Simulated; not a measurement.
# C₃H₆O₂S: one molecule under many settings, part 2 of 2

Gaussian basis; the settings change from run to run. Earlier steps stand in the parts before.

### Step 8. wB97X/aug-cc-pVTZ

Options: a point charge of 1.00 e beside it, high accuracy.

in.yaml

```yaml
crystal:
  periodic: [false, false, false]
  atoms:
    - {symbol: O, position_ang: [-0.171790, 1.794034, 0.306915]}
    - {symbol: C, position_ang: [-0.527904, 0.490125, 0.694334]}
    - {symbol: C, position_ang: [-0.956728, -0.266436, -0.567178]}
    - {symbol: O, position_ang: [0.038666, -1.190482, -0.966354]}
    - {symbol: C, position_ang: [1.255276, -0.910399, -0.350824]}
    - {symbol: S, position_ang: [0.850325, -0.470865, 1.365516]}
    - {symbol: H, position_ang: [0.259250, 2.221470, 1.052771]}
    - {symbol: H, position_ang: [-1.322209, 0.502062, 1.447448]}
    - {symbol: H, position_ang: [-1.874903, -0.831325, -0.397046]}
    - {symbol: H, position_ang: [-1.126313, 0.477012, -1.353171]}
    - {symbol: H, position_ang: [1.772320, -0.068226, -0.824994]}
    - {symbol: H, position_ang: [1.880812, -1.802169, -0.373315]}
basis:
  gaussian: {orbitals: aug-cc-pVTZ, point_charges: [{charge: 1.00, position_ang: [5.112, -0.942, -0.939]}]}
hamiltonian: {xc: {name: wB97X}}
accuracy: high
output: {forces: true}
```

Command:

```bash
dft run in.yaml --threads 4 --pin off --events-out ev --progress --plain --max-ram 10444MiB
```

The program printed:

```text
Functional definition: wB97X
  name "wB97X"
  cite "Chai & Head-Gordon, J. Chem. Phys. 128, 084106 (2008) doi:10.1063/1.2834918"
  cite "Becke, J. Chem. Phys. 107, 8554 (1997) doi:10.1063/1.475007"
  parameter omega = 0.3/bohr
  parameter cx = 0.157706
  parameter cx1 = 0.726479
  parameter cx2 = 1.04760
  parameter cx3 = -5.70635
  parameter cx4 = 13.2794
  parameter css1 = -4.33879
  parameter css2 = 18.2308
  parameter css3 = -31.7430
  parameter css4 = 17.2901
  parameter cos1 = 2.37031
  parameter cos2 = -11.3995
  parameter cos3 = 6.58405
  parameter cos4 = -3.78132
  # The coefficients of nought are those of the uniform gas.
  exchange = spin_sum(e_x_unif_sr(omega)*poly(b97_u_x, 1 - cx, cx1, cx2, cx3, cx4)) + cx*exact_x_sr(omega)
      + exact_x_lr(omega)
  correlation = spin_sum(e_c_pw_same_spin*poly(b97_u_same, 1, css1, css2, css3, css4))
      + integral(e_c_pw_opposite_spin*poly(b97_u_opposite, 1, cos1, cos2, cos3, cos4))
6367 factors; integrals over basis functions are off by at most 3.5e-9 eV
781 factors; integrals over basis functions are off by at most 2.3e-9 eV
mean field evaluation 1: about -18133.3945 eV, gradient 5.5e1 eV
mean field evaluation 2: about -18133.2284 eV, gradient 5.9e1 eV
mean field evaluation 4: about -18138.8597 eV, gradient 2.3e0 eV
mean field evaluation 8: about -18139.0704 eV, gradient 2.0e-1 eV
mean field evaluation 16: about -18139.0705 eV, gradient 3.3e-4 eV
mean field -18139.07054266 eV, -666.5985473392 hartree, gradient 4.3e-8 eV, S^2 0.000000; 0 other end points of the search recorded, 0 dependent functions left out
the calculation of the forces begins
reference -18139.07053721 eV, -666.5985471388 hartree; 28, 28 occupied and 390, 390 virtual orbitals, 6367 factors
Total energy: -18139.07053721 eV, -666.5985471388 hartree
Atom 0 at    -0.171790     1.794034     0.306915 Å, force     0.254578    -0.036135     0.135969 eV/Å
Atom 1 at    -0.527904     0.490125     0.694334 Å, force    -0.249455     0.060775     0.079903 eV/Å
Atom 2 at    -0.956728    -0.266436    -0.567178 Å, force    -0.447513     0.187846    -0.012849 eV/Å
Atom 3 at     0.038666    -1.190482    -0.966354 Å, force     0.509285    -0.142445    -0.135805 eV/Å
Atom 4 at     1.255276    -0.910399    -0.350824 Å, force    -0.222813    -0.051016     0.140711 eV/Å
Atom 5 at     0.850325    -0.470865     1.365516 Å, force     0.222572    -0.041988     0.001073 eV/Å
Atom 6 at     0.259250     2.221470     1.052771 Å, force    -0.133805     0.090487    -0.075178 eV/Å
Atom 7 at    -1.322209     0.502062     1.447448 Å, force     0.098796    -0.001757    -0.077631 eV/Å
Atom 8 at    -1.874903    -0.831325    -0.397046 Å, force     0.104196     0.028412    -0.032487 eV/Å
Atom 9 at    -1.126313     0.477012    -1.353171 Å, force     0.027700    -0.090975     0.065059 eV/Å
Atom 10 at     1.772320    -0.068226    -0.824994 Å, force    -0.028971     0.136185    -0.109353 eV/Å
Atom 11 at     1.880812    -1.802169    -0.373315 Å, force    -0.062154    -0.158969     0.004392 eV/Å
Dipole moment:    -0.414131     0.243056     0.240563 e Å
```

Wall time 78 s (4 threads of Intel Xeon 6975P-C, shared host); peak memory 8.1 GiB.

Largest force 0.546 eV/Å, dipole 2.58 D.

### Step 9. B2PLYP/cc-pVDZ

Set apart from the defaults: unrestricted orbitals, density fitting with def2-universal-jkfit, a grid of angular degree 47.

Changes to in.yaml since step 8:

```diff
@@ -16,5 +16,5 @@
 basis:
-  gaussian: {orbitals: aug-cc-pVTZ, point_charges: [{charge: 1.00, position_ang: [5.112, -0.942, -0.939]}]}
-hamiltonian: {xc: {name: wB97X}}
-accuracy: high
+  gaussian: {orbitals: cc-pVDZ, fitting: {mean_field: def2-universal-jkfit}, final_grid: {core_spheres: 20, valence_spheres: 16, degree: 47}}
+magnetization: {spin_polarized: true, initial_magnetization: 0}
+hamiltonian: {xc: {name: B2PLYP}}
 output: {forces: true}
```

Launched as before.

The program printed:

```text
Functional definition: B2PLYP
  name "B2PLYP"
  cite "Grimme, J. Chem. Phys. 124, 034108 (2006) doi:10.1063/1.2148954"
  cite "Becke, Phys. Rev. A 38, 3098 (1988) doi:10.1103/PhysRevA.38.3098"
  cite "Lee, Yang & Parr, Phys. Rev. B 37, 785 (1988) doi:10.1103/PhysRevB.37.785"
  parameter a = 0.53
  parameter c = 0.27
  exchange = (1 - a)*b88_x + a*exact_x
  correlation = (1 - c)*lyp_c + c*(mp2_os + mp2_ss)
615 factors; integrals over basis functions are off by at most 2.3e-1 eV
mean field evaluation 1: about -18115.3699 eV, gradient 2.9e1 eV
mean field evaluation 2: about -18115.3697 eV, gradient 2.9e1 eV
mean field evaluation 4: about -18118.6771 eV, gradient 2.7e0 eV
mean field evaluation 8: about -18118.7094 eV, gradient 6.4e-2 eV
mean field evaluation 16: about -18118.7094 eV, gradient 9.5e-6 eV
mean field -18118.70938551 eV, -665.8502886150 hartree, gradient 9.5e-6 eV, S^2 0.000000; 0 other end points of the search recorded, 0 dependent functions left out
10 core orbitals not correlated: weight in the atoms' cores, before any rotation towards them, 1.000 or more for the frozen orbitals, at most 0.000 for the correlated occupied ones
reference -18118.70953662 eV, -665.8502941683 hartree; 18, 18 occupied and 90, 90 virtual orbitals, 615 factors
second order -30.40347168 eV of doubles, -0.00000000 eV of singles
the calculation of the forces begins
Total energy: -18126.91847397 eV, -666.1519670518 hartree
Atom 0 at    -0.171790     1.794034     0.306915 Å, force    -0.042499     0.210439    -0.488710 eV/Å
Atom 1 at    -0.527904     0.490125     0.694334 Å, force    -0.165614     0.180136     0.042083 eV/Å
Atom 2 at    -0.956728    -0.266436    -0.567178 Å, force    -0.065390     0.057814    -0.054050 eV/Å
Atom 3 at     0.038666    -1.190482    -0.966354 Å, force    -0.132387    -0.410508    -0.348319 eV/Å
Atom 4 at     1.255276    -0.910399    -0.350824 Å, force     0.148906     0.017283    -0.155472 eV/Å
Atom 5 at     0.850325    -0.470865     1.365516 Å, force     0.347400    -0.180987     0.786030 eV/Å
Atom 6 at     0.259250     2.221470     1.052771 Å, force     0.115548     0.070774     0.270164 eV/Å
Atom 7 at    -1.322209     0.502062     1.447448 Å, force    -0.222039    -0.024473     0.211935 eV/Å
Atom 8 at    -1.874903    -0.831325    -0.397046 Å, force    -0.237928    -0.143539     0.035044 eV/Å
Atom 9 at    -1.126313     0.477012    -1.353171 Å, force    -0.064975     0.218512    -0.168361 eV/Å
Atom 10 at     1.772320    -0.068226    -0.824994 Å, force     0.153649     0.235951    -0.106062 eV/Å
Atom 11 at     1.880812    -1.802169    -0.373315 Å, force     0.165329    -0.231401    -0.024284 eV/Å
Dipole moment:    -0.031599     0.174570     0.142051 e Å
```

Run time: 6.5 s. Hardware: 4 threads of Intel Xeon 6975P-C, shared host; peak memory 0.39 GiB.

Largest force 0.878 eV/Å, dipole 1.09 D, ⟨S²⟩ 0.000.

### Step 10. CAM-B3LYP/cc-pVDZ

Set apart from the defaults: a grid of angular degree 47, high accuracy, the search for lower states set to light.

Changes to in.yaml since step 9:

```diff
@@ -16,5 +16,5 @@
 basis:
-  gaussian: {orbitals: cc-pVDZ, fitting: {mean_field: def2-universal-jkfit}, final_grid: {core_spheres: 20, valence_spheres: 16, degree: 47}}
-magnetization: {spin_polarized: true, initial_magnetization: 0}
-hamiltonian: {xc: {name: B2PLYP}}
-output: {forces: true}
+  gaussian: {orbitals: cc-pVDZ, final_grid: {core_spheres: 20, valence_spheres: 16, degree: 47}}
+hamiltonian: {xc: {name: CAM-B3LYP}}
+accuracy: high
+scf: {lower_state_search: light}
```

Launched as before.

The program printed:

```text
Functional definition: CAM-B3LYP
  name "CAM-B3LYP"
  cite "Yanai, Tew & Handy, Chem. Phys. Lett. 393, 51 (2004) doi:10.1016/j.cplett.2004.06.011"
  cite "Iikura, Tsuneda, Yanai & Hirao, J. Chem. Phys. 115, 3540 (2001) doi:10.1063/1.1383587"
  cite "Becke, Phys. Rev. A 38, 3098 (1988) doi:10.1103/PhysRevA.38.3098"
  cite "Lee, Yang & Parr, Phys. Rev. B 37, 785 (1988) doi:10.1103/PhysRevB.37.785"
  cite "Vosko, Wilk & Nusair, Can. J. Phys. 58, 1200 (1980) doi:10.1139/p80-159"
  parameter alpha = 0.19
  parameter beta = 0.46
  parameter omega = 0.33/bohr
  parameter ac = 0.81
  # Exact exchange under (alpha + beta erf(omega r))/r, Becke's under what is left of 1/r.
  exchange = (1 - alpha - beta)*b88_x + beta*b88_x_sr(omega) + alpha*exact_x + beta*exact_x_lr(omega)
  correlation = (1 - ac)*vwn5_c + ac*lyp_c
2865 factors; integrals over basis functions are off by at most 4.1e-9 eV
489 factors; integrals over basis functions are off by at most 2.3e-9 eV
mean field evaluation 1: about -18130.5108 eV, gradient 4.7e1 eV
mean field evaluation 2: about -18129.5464 eV, gradient 5.4e1 eV
mean field evaluation 4: about -18134.6141 eV, gradient 1.7e0 eV
mean field evaluation 8: about -18134.9044 eV, gradient 1.9e-1 eV
mean field evaluation 16: about -18134.9045 eV, gradient 1.2e-4 eV
mean field -18134.90450054 eV, -666.4454481150 hartree, gradient 6.7e-8 eV, S^2 0.000000; 0 other end points of the search recorded, 0 dependent functions left out
reference -18134.90452026 eV, -666.4454488397 hartree; 28, 28 occupied and 90, 90 virtual orbitals, 2865 factors
Total energy: -18134.90452026 eV, -666.4454488397 hartree
```

It took 2.8 s on 4 threads of Intel Xeon 6975P-C, shared host; peak memory 0.66 GiB.

### Step 11. The runs in one table

```tsv
level	charge	multiplicity	geometry	functions	energy (eV)	time
LC-wPBE/def2-SVP	0	1	relaxed	118	-18121.286	0.95 s
SVWN5/aug-cc-pVTZ	0	1	scaled	418	-18033.966	3.6 s
wB97X-V/cc-pVTZ	0	1	relaxed	268	-18136.954	6.5 s
PBE0/def2-SVP	0	3	shaken, point charge	118	-18105.427	2.5 s
PBE0/def2-mTZVP	0	1	relaxed	145	-18128.552	2.1 s
wB97/ANO-RCC-VTZP	0	1	relaxed	268	-18174.033	13 s
wB97X/aug-cc-pVTZ	0	1	relaxed, point charge	418	-18139.071	78 s
B2PLYP/cc-pVDZ	0	1	relaxed	118	-18126.918	6.5 s
CAM-B3LYP/cc-pVDZ	0	1	relaxed	118	-18134.905	2.8 s
```

### Step 12. Summary of results

What follows sums up all 2 parts.

| quantity | value |
| --- | --- |
| runs | 9 |
| quickest | LC-wPBE/def2-SVP, 0.95 s |
| slowest | wB97X/aug-cc-pVTZ, 78 s |
| spread of total energies, same state and geometry | 52.7 eV |
| dipole, same state and geometry | 1.07 to 1.23 D |

What this shows: wB97X/aug-cc-pVTZ took 82 times as long as LC-wPBE/def2-SVP. The jobs differ in tasks and options as well as level. Total energies at one charge and spin differ by 53 eV between levels, so only differences within one level mean anything. Some of these runs are scalar-relativistic and others not, which shifts the totals of all-electron atoms past neon by several eV an atom and more; core potentials, where a basis has them, take the core out of the total altogether. At the PBE0-D4/def2-TZVP geometry and in the same state, the sound runs without point charges leave forces up to 0.88 eV/Å (B2PLYP/cc-pVDZ), against 5.2 eV/Å where the atoms were moved. At that geometry and state the dipole changes by 15 % between the lowest and highest value.
